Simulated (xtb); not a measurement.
xtb input (GFN2-xTB):

```bash
xtb mol.xyz --gfn 2 --ohess tight --chrg 0 --uhf 1
```
mol.xyz:
```
7

C     -1.62948655    -0.19857904     0.01547311
O     -1.42920965    -1.38913285    -0.00455183
O     -0.68339275     0.76341335     0.03108239
C      0.64537217     0.30006836     0.00060187
H      1.28549403     1.17220741     0.01780505
H      0.86840676    -0.32818391     0.90095800
H      0.87434865    -0.33211113    -0.91710059
```

Output:

```
-----------------------------------------------------------
     |                   =====================                   |
     |                           x T B                           |
     |                   =====================                   |
     |                         S. Grimme                         |
     |          Mulliken Center for Theoretical Chemistry        |
     |                    University of Bonn                     |
      -----------------------------------------------------------

   xtb is free software: you can redistribute it and/or modify it under
   the terms of the GNU Lesser General Public License as published by
   the Free Software Foundation, either version 3 of the License, or
   (at your option) any later version.

   xtb is distributed in the hope that it will be useful,
   but WITHOUT ANY WARRANTY; without even the implied warranty of
   MERCHANTABILITY or FITNESS FOR A PARTICULAR PURPOSE.  See the
   GNU Lesser General Public License for more details.

   Cite this work as:
   * C. Bannwarth, E. Caldeweyher, S. Ehlert, A. Hansen, P. Pracht,
     J. Seibert, S. Spicher, S. Grimme, WIREs Comput. Mol. Sci., 2020, 11,
     e01493. DOI: 10.1002/wcms.1493

   for GFN2-xTB:
   * C. Bannwarth, S. Ehlert and S. Grimme., J. Chem. Theory Comput., 2019,
     15, 1652-1671. DOI: 10.1021/acs.jctc.8b01176
   for GFN1-xTB:
   * S. Grimme, C. Bannwarth, P. Shushkov, J. Chem. Theory Comput., 2017,
     13, 1989-2009. DOI: 10.1021/acs.jctc.7b00118
   for GFN0-xTB:
   * P. Pracht, E. Caldeweyher, S. Ehlert, S. Grimme, ChemRxiv, 2019, preprint.
     DOI: 10.26434/chemrxiv.8326202.v1
   for GFN-FF:
   * S. Spicher and S. Grimme, Angew. Chem. Int. Ed., 2020, 59, 15665-15673.
     DOI: 10.1002/anie.202004239

   for ALPB and GBSA implicit solvation:
   * S. Ehlert, M. Stahn, S. Spicher, S. Grimme, J. Chem. Theory Comput.,
     2021, 17, 4250-4261. DOI: 10.1021/acs.jctc.1c00471

   for ddCOSMO and CPCM-X implicit solvation:
   * M. Stahn, S. Ehlert, S. Grimme, J. Phys. Chem. A,
     2023, XX, XXXX-XXXX. DOI: 10.1021/acs.jpca.3c04382

   for DFT-D4:
   * E. Caldeweyher, C. Bannwarth and S. Grimme, J. Chem. Phys., 2017,
     147, 034112. DOI: 10.1063/1.4993215
   * E. Caldeweyher, S. Ehlert, A. Hansen, H. Neugebauer, S. Spicher,
     C. Bannwarth and S. Grimme, J. Chem. Phys., 2019, 150, 154122.
     DOI: 10.1063/1.5090222
   * E. Caldeweyher, J.-M. Mewes, S. Ehlert and S. Grimme, Phys. Chem. Chem. Phys.
     2020, 22, 8499-8512. DOI: 10.1039/D0CP00502A

   for sTDA-xTB:
   * S. Grimme and C. Bannwarth, J. Chem. Phys., 2016, 145, 054103.
     DOI: 10.1063/1.4959605

   in the mass-spec context:
   * V. Asgeirsson, C. Bauer and S. Grimme, Chem. Sci., 2017, 8, 4879.
[...]
  moments of inertia/u·Å² :        0.2014729E+02   0.8066111E+02   0.9759989E+02
rotational constants/cm⁻¹ :        0.8367195E+00   0.2089933E+00   0.1727218E+00

 * 4 selected distances

     #   Z          #   Z                                           value/Å
     1   6 C        3   8 O                                       1.2767253 (max)
     4   6 C        5   1 H                                       1.0856654 (min)
     4   6 C        6   1 H                                       1.0889348
     4   6 C        7   1 H                                       1.0889109

 * 2 distinct bonds (by element types)

   Z      Z             #   av. dist./Å        max./Å        min./Å
   1 H    6 C           3     1.0878371     1.0889348     1.0856654
   6 C    8 O           1     1.2767253     1.2767253     1.2767253

           -------------------------------------------------
          |               Frequency Printout                |
           -------------------------------------------------
 projected vibrational frequencies (cm⁻¹)
eigval :       -0.00    -0.00    -0.00     0.00     0.00     0.00
eigval :      -23.83   215.04   443.58   689.15   799.83  1065.41
eigval :     1081.34  1164.18  1345.72  1431.14  1439.97  1875.33
eigval :     3012.62  3014.11  3053.79
 reduced masses (amu)
   1: 13.04   2: 14.07   3: 14.61   4: 13.36   5: 12.36   6: 10.18   7:  2.28   8: 11.92
   9: 12.77  10: 12.35  11: 13.07  12:  3.67  13:  5.59  14: 13.00  15:  2.98  16:  1.61
  17:  1.66  18: 13.46  19:  1.32  20:  1.98  21:  1.86
 IR intensities (km·mol⁻¹)
   1:  0.74   2:  2.80   3:  2.62   4:  0.10   5:  0.47   6:  1.58   7:  0.10   8:  8.04
Molecule has the following symmetry elements: (sigma)
It seems to be the Cs point group
   9: 21.28  10:  5.57  11:  3.68  12:  2.26  13:  9.34  14: 59.30  15:  2.77  16: 11.35
  17:  5.58  18:501.67  19:  5.78  20: 10.10  21:  2.84
 Raman intensities (Ä⁴*amu⁻¹)
   1:  0.00   2:  0.00   3:  0.00   4:  0.00   5:  0.00   6:  0.00   7:  0.00   8:  0.00
   9:  0.00  10:  0.00  11:  0.00  12:  0.00  13:  0.00  14:  0.00  15:  0.00  16:  0.00
  17:  0.00  18:  0.00  19:  0.00  20:  0.00  21:  0.00
 output can be read by thermo (or use thermo option).
 writing <g98.out> molden fake output.
 recommended (thermochemical) frequency scaling factor: 1.0
           -------------------------------------------------
          |             Thermodynamic Functions             |
           -------------------------------------------------

cs  symmetry found (for desy threshold:  0.10E+00) used in thermo

          ...................................................
          :                      SETUP                      :
          :.................................................:
          :  # frequencies                          14      :
          :  # imaginary freq.                       1      :
          :  linear?                             false      :
          :  only rotor calc.                    false      :
          :  symmetry                               cs      :
          :  rotational number                       1      :
          :  scaling factor                  1.0000000      :
          :  rotor cutoff                   50.0000000 cm⁻¹ :
          :  imag. cutoff                  -20.0000000 cm⁻¹ :
          :.................................................:

    mode    ω/cm⁻¹     T·S(HO)/kcal·mol⁻¹    T·S(FR)/kcal·mol⁻¹   T·S(vib)
   ------------------------------------------------------------------------
       1    215.04    -0.59643 ( 99.71%)    -0.62404 (  0.29%)    -0.59651
   ------------------------------------------------------------------------

   temp. (K)  partition function   enthalpy   heat capacity  entropy
                                   cal/mol     cal/K/mol   cal/K/mol   J/K/mol
 298.15  VIB   1.89                  690.455      5.863      3.586
         ROT  0.304E+05              888.752      2.981     23.495
         INT  0.576E+05             1579.208      8.844     27.081
         TR   0.439E+27             1481.254      4.968     38.130
         TOT                        3060.4616    13.8120    65.2113   272.8441

       T/K    H(0)-H(T)+PV         H(T)/Eh          T*S/Eh         G(T)/Eh
   ------------------------------------------------------------------------
    298.15    0.487716E-02    0.518786E-01    0.309840E-01    0.208946E-01
   ------------------------------------------------------------------------

         :::::::::::::::::::::::::::::::::::::::::::::::::::::
         ::                  THERMODYNAMIC                  ::
         :::::::::::::::::::::::::::::::::::::::::::::::::::::
         :: total free energy         -13.837557248482 Eh   ::
         ::.................................................::
         :: total energy              -13.858451823075 Eh   ::
         :: zero point energy           0.047001411003 Eh   ::
         :: G(RRHO) w/o ZPVE           -0.026106836410 Eh   ::
         :: G(RRHO) contrib.            0.020894574593 Eh   ::
         :::::::::::::::::::::::::::::::::::::::::::::::::::::
imag cut-off (cm-1) :    5.00
 found            1  significant imaginary frequency
 writing imag mode distorted coords to xtbhess.xyz
 for further optimization.

optimized geometry written to: xtbopt.xyz

           -------------------------------------------------
          | TOTAL ENERGY              -13.858451823075 Eh   |
          | TOTAL ENTHALPY            -13.806573256021 Eh   |
          | TOTAL FREE ENERGY         -13.837557248482 Eh   |
          | GRADIENT NORM               0.000321119620 Eh/α |
          | HOMO-LUMO GAP               2.587587552977 eV   |
           -------------------------------------------------

------------------------------------------------------------------------
Note: The following floating-point exceptions are signalling: IEEE_DENORMAL
normal termination of xtb
------------------------------------------------------------------------
 total:
 SCF:
 ANC optimizer:
 analytical hessian:
```
